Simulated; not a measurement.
**C₂H₂F+: one structure at several levels**

A test off equilibrium: a structure displaced at random from a GFN2-xTB minimum is computed at several levels, and each is set against CCSD(T).

Program: an electronic-structure code, Gaussian basis. Level of theory: single points in def2-TZVPP. These are calculated values, not measurements.

Cores are frozen in the correlated methods.

### Step 1. Where the work starts

5 atoms, charge 1, spin multiplicity 1.

Atoms are counted from 1 here; the program's logs count them from 0.

Bond lengths: C1–C2 1.211 Å, C1–H4 1.122 Å, C1–H5 1.257 Å, C2–F3 1.138 Å. Angles: C2–C1–H4 122.1°, C2–C1–H5 124.7°, H4–C1–H5 110.5°, C1–C2–F3 165.7°.

Geometry (Å):

| atom | x (Å) | y (Å) | z (Å) |
| --- | --- | --- | --- |
| C1 | -0.1106 | 0.2372 | -0.3278 |
| C2 | 0.3011 | -0.4854 | 0.5528 |
| F3 | 0.8880 | -0.9649 | 1.4013 |
| H4 | -0.5459 | -0.1696 | -1.2782 |
| H5 | -0.4399 | 1.4401 | -0.1721 |

### Step 2. CCSD(T)/def2-TZVPP

run/in.yaml reads:

```yaml
crystal:
  periodic: [false, false, false]
  atoms:
    - {symbol: C, position_ang: [-0.110600, 0.237200, -0.327800]}
    - {symbol: C, position_ang: [0.301100, -0.485400, 0.552800]}
    - {symbol: F, position_ang: [0.888000, -0.964900, 1.401300]}
    - {symbol: H, position_ang: [-0.545900, -0.169600, -1.278200]}
    - {symbol: H, position_ang: [-0.439900, 1.440100, -0.172100]}
basis:
  gaussian: {orbitals: def2-TZVPP}
total_charge: 1
correlation: {method: ccsd_t}
output: {forces: true}
```

No record of the launch command was kept for these runs.

What it wrote, cut to the lines that bear on the results:

```text
Functional definition: HF
  name "HF"
  cite "Fock, Z. Phys. 61, 126 (1930) doi:10.1007/BF01340294"
  parent pbe
[...]
752 factors; integrals over basis functions are off by at most 9.0e-4 eV
[...]
mean field -4788.30879526 eV, -175.9671025935 hartree, gradient 2.6e-6 eV, S^2 0.000000; 0 other end points of the search recorded, 0 dependent functions left out
3 core orbitals not correlated: weight in the atoms' cores, before any rotation towards them, 1.000 or more for the frozen orbitals, at most 0.000 for the correlated occupied ones
reference -4788.30879526 eV, -175.9671025935 hartree; 8, 8 occupied and 110, 110 virtual orbitals, 752 factors
second order -14.35624245 eV of doubles, -0.00000000 eV of singles
cycle   1  -14.35978474 eV  change   -3.5e-3 eV  update   9.5e-2
[...]
cycle  12  -14.82147974 eV  change   -4.9e-6 eV  update   3.4e-6
perturbative correction -0.59972620 eV, -0.0220395313 hartree
[...]
Total energy: -4803.73000120 eV, -176.5338214588 hartree
Atom 0 at    -0.110600     0.237200    -0.327800 Å, force    -3.953469     5.332460    -4.861959 eV/Å
Atom 1 at     0.301100    -0.485400     0.552800 Å, force    -1.308389     1.463672    -1.177338 eV/Å
Atom 2 at     0.888000    -0.964900     1.401300 Å, force     3.580557    -3.805969     5.439839 eV/Å
Atom 3 at    -0.545900    -0.169600    -1.278200 Å, force     0.561438     0.251691     0.663824 eV/Å
Atom 4 at    -0.439900     1.440100    -0.172100 Å, force     1.119862    -3.241853    -0.064365 eV/Å
Dipole moment:    -0.266803     0.266794    -0.338703 e Å
```

It took 15 s on 4 threads, shared host; peak memory 0.96 GiB.

### Step 3. PBE0-D4/def2-TZVPP

run/in.yaml: that of step 2 with these lines changed.

```diff
@@ -11,3 +11,3 @@
 total_charge: 1
-correlation: {method: ccsd_t}
-output: {forces: true}
+hamiltonian: {xc: pbe0, dispersion: d4}
+output: {forces: true, orbitals: {seedname: orbitals}}
```

The log in run was not kept; the run's report gives a total energy of -4807.457372 eV.

It took 0.6 s on 4 threads, shared host; peak memory 0.16 GiB.

### Step 4. wB97M-V/def2-TZVPP

run/in.yaml: that of step 3 with these lines changed.

```diff
@@ -11,3 +11,3 @@
 total_charge: 1
-hamiltonian: {xc: pbe0, dispersion: d4}
-output: {forces: true, orbitals: {seedname: orbitals}}
+hamiltonian: {xc: {name: wB97M-V}}
+output: {forces: true}
```

What it wrote, cut to the lines that bear on the results:

```text
Functional definition: wB97M-V
  name "wB97M-V"
  cite "Mardirossian & Head-Gordon, J. Chem. Phys. 144, 214110 (2016) doi:10.1063/1.4952647"
  cite "Becke, J. Chem. Phys. 107, 8554 (1997) doi:10.1063/1.475007"
  cite "Vydrov & Van Voorhis, J. Chem. Phys. 133, 244103 (2010) doi:10.1063/1.3521275"
  # Of w^i u^j: cxij and so on, Table III.
[...]
  gx(w, u) = 1 - cx + cx01*u + cx10*w
  gss(w, u) = css00 + css04*u^4 + css10*w + css20*w^2 + css43*w^4*u^3
  gos(w, u) = cos00 + cos10*w + (cos20 + cos21*u)*w^2 + (cos60 + cos61*u)*w^6
[...]
      + integral(e_c_pw_mod_opposite_spin*gos(b97_w_opposite, b97_u_opposite)) + vv10(b, c)
634 factors; their error is unknown
147 factors; integrals over basis functions are off by at most 1.6e-5 eV
[...]
mean field -4811.07422278 eV, -176.8037166241 hartree, gradient 2.3e-5 eV, S^2 0.000000; 0 other end points of the search recorded, 0 dependent functions left out
[...]
reference -4811.07425362 eV, -176.8037177574 hartree; 11, 11 occupied and 110, 110 virtual orbitals, 634 factors
Total energy: -4811.07425362 eV, -176.8037177574 hartree
Atom 0 at    -0.110600     0.237200    -0.327800 Å, force    -3.718750     4.762320    -4.081166 eV/Å
Atom 1 at     0.301100    -0.485400     0.552800 Å, force    -1.422235     1.971942    -1.767604 eV/Å
Atom 2 at     0.888000    -0.964900     1.401300 Å, force     3.404267    -3.706980     5.257239 eV/Å
Atom 3 at    -0.545900    -0.169600    -1.278200 Å, force     0.586255     0.246254     0.674707 eV/Å
Atom 4 at    -0.439900     1.440100    -0.172100 Å, force     1.150463    -3.273535    -0.083176 eV/Å
Dipole moment:    -0.268159     0.266811    -0.338762 e Å
```

Run time: 1.8 s. Hardware: 4 threads, shared host; peak memory 0.2 GiB.

### Step 5. r2SCAN-D4/def2-TZVPP

run/in.yaml: that of step 4 with these lines changed.

```diff
@@ -11,3 +11,3 @@
 total_charge: 1
-hamiltonian: {xc: {name: wB97M-V}}
+hamiltonian: {xc: r2scan, dispersion: d4}
 output: {forces: true}
```

What it wrote, cut to the lines that bear on the results:

```text
Functional definition: r2SCAN
  name "r2SCAN"
  cite "Furness, Kaplan, Ning, Perdew & Sun, J. Phys. Chem. Lett. 11, 8208 (2020) doi:10.1021/acs.jpclett.0c02405"
  cite "Furness, Kaplan, Ning, Perdew & Sun, J. Phys. Chem. Lett. 11, 9248 (2020) doi:10.1021/acs.jpclett.0c03077"
  parent r2scan
[...]
634 factors; their error is unknown
[...]
mean field -4810.25218746 eV, -176.7735073829 hartree, gradient 2.2e-5 eV, S^2 0.000000; 0 other end points of the search recorded, 0 dependent functions left out
[...]
reference -4810.25219493 eV, -176.7735076575 hartree; 11, 11 occupied and 110, 110 virtual orbitals, 634 factors
Total energy: -4810.26048057 eV, -176.7738121492 hartree
Atom 0 at    -0.110600     0.237200    -0.327800 Å, force    -3.555702     4.702679    -4.065136 eV/Å
Atom 1 at     0.301100    -0.485400     0.552800 Å, force    -1.392671     1.863201    -1.618751 eV/Å
Atom 2 at     0.888000    -0.964900     1.401300 Å, force     3.370549    -3.660510     5.189109 eV/Å
Atom 3 at    -0.545900    -0.169600    -1.278200 Å, force     0.505416     0.277641     0.605808 eV/Å
Atom 4 at    -0.439900     1.440100    -0.172100 Å, force     1.072408    -3.183011    -0.111029 eV/Å
Dipole moment:    -0.266065     0.270006    -0.333974 e Å
```

It took 0.95 s on 4 threads, shared host; peak memory 0.12 GiB.

### Step 6. PBE-D4/def2-TZVPP

run/in.yaml: that of step 5 with these lines changed.

```diff
@@ -11,3 +11,3 @@
 total_charge: 1
-hamiltonian: {xc: r2scan, dispersion: d4}
+hamiltonian: {xc: pbe, dispersion: d4}
 output: {forces: true}
```

The log in run was not kept; the run's report gives a total energy of -4807.473631 eV.

Run time: 0.5 s. Hardware: 4 threads, shared host; peak memory 0.1 GiB.

### Step 7. BHLYP-D4/def2-TZVPP

run/in.yaml: that of step 6 with these lines changed.

```diff
@@ -11,3 +11,3 @@
 total_charge: 1
-hamiltonian: {xc: pbe, dispersion: d4}
+hamiltonian: {xc: {name: BHLYP}, dispersion: d4}
 output: {forces: true}
```

The log in run was not kept; the run's report gives a total energy of -4810.312119 eV.

Run time: 0.6 s. Hardware: 4 threads, shared host; peak memory 0.16 GiB.

### Step 8. SPW92/def2-TZVPP

run/in.yaml: that of step 7 with these lines changed.

```diff
@@ -11,3 +11,3 @@
 total_charge: 1
-hamiltonian: {xc: {name: BHLYP}, dispersion: d4}
+hamiltonian: {xc: lda}
 output: {forces: true}
```

The log in run was not kept; the run's report gives a total energy of -4775.871049 eV.

Run time: 0.35 s. Hardware: 4 threads, shared host; peak memory 0.1 GiB.

### Step 9. Side by side

| method | RMS force component (eV/Å) | RMS error against CCSD(T) (eV/Å) | angle to CCSD(T) forces (°) |
| --- | --- | --- | --- |
| CCSD(T) | 3.081 | reference | reference |
| PBE0-D4 | 2.804 | 0.360 | 4.5 |
| wB97M-V | 2.922 | 0.335 | 5.6 |
| r2SCAN-D4 | 2.864 | 0.336 | 4.9 |
| PBE-D4 | 3.013 | 0.331 | 6.1 |
| BHLYP-D4 | 2.721 | 0.508 | 7.1 |
| SPW92 | 2.652 | 0.557 | 7.1 |

Energy less the free neutral atoms in their ground states at the same level (atoms from separate runs):

| method | rung | energy less atoms (kcal/mol) | from CCSD(T) (kcal/mol) |
| --- | --- | --- | --- |
| SPW92 | LDA | -324.9 | -107.1 |
| PBE-D4 | GGA | -258.0 | -40.2 |
| r2SCAN-D4 | meta-GGA | -238.8 | -21.0 |
| PBE0-D4 | hybrid | -239.6 | -21.8 |
| BHLYP-D4 | hybrid | -212.4 | +5.4 |
| wB97M-V | range-separated hybrid | -236.9 | -19.1 |
| Hartree-Fock | wavefunction | -107.1 | +110.7 |
| MP2 | wavefunction | -231.1 | -13.3 |
| CCSD | wavefunction | -208.7 | +9.1 |
| CCSD(T) | wavefunction | -217.8 | 0 |

What each level took, beside its miss in the forces (shared host):

| method | time | RMS force error (eV/Å) |
| --- | --- | --- |
| CCSD(T) | 15 s | 0 |
| PBE0-D4 | 0.6 s | 0.360 |
| wB97M-V | 1.8 s | 0.335 |
| r2SCAN-D4 | 0.95 s | 0.336 |
| PBE-D4 | 0.5 s | 0.331 |
| BHLYP-D4 | 0.6 s | 0.508 |
| SPW92 | 0.35 s | 0.557 |

### Step 10. Summary of results

```
                                  quantity                                                                                          value
energy less free atoms, CCSD(T)/def2-TZVPP                                                                                -217.8 kcal/mol
                       RMS force component                                                           2.652 to 3.081 eV/Å over the methods
                           RMS force error  PBE0-D4 0.360, wB97M-V 0.335, r2SCAN-D4 0.336, PBE-D4 0.331, BHLYP-D4 0.508, SPW92 0.557 eV/Å
                    HOMO and LUMO, PBE0-D4                                                                           -16.20 and -10.00 eV
                             T1 diagnostic                                                                                          0.018
```

What this shows: Against CCSD(T) the functionals' energies less atoms differ by -107.1 to +5.4 kcal/mol, PBE-D4 by -40.2 kcal/mol. A larger basis would deepen the CCSD(T) value, while the functionals are nearly converged already, so the order here is not reliable. On forces the order runs from PBE-D4 to SPW92. Frozen-core CCSD(T) forces in triple zeta carry basis errors of their own, and this is one geometry, so small gaps rank nothing.
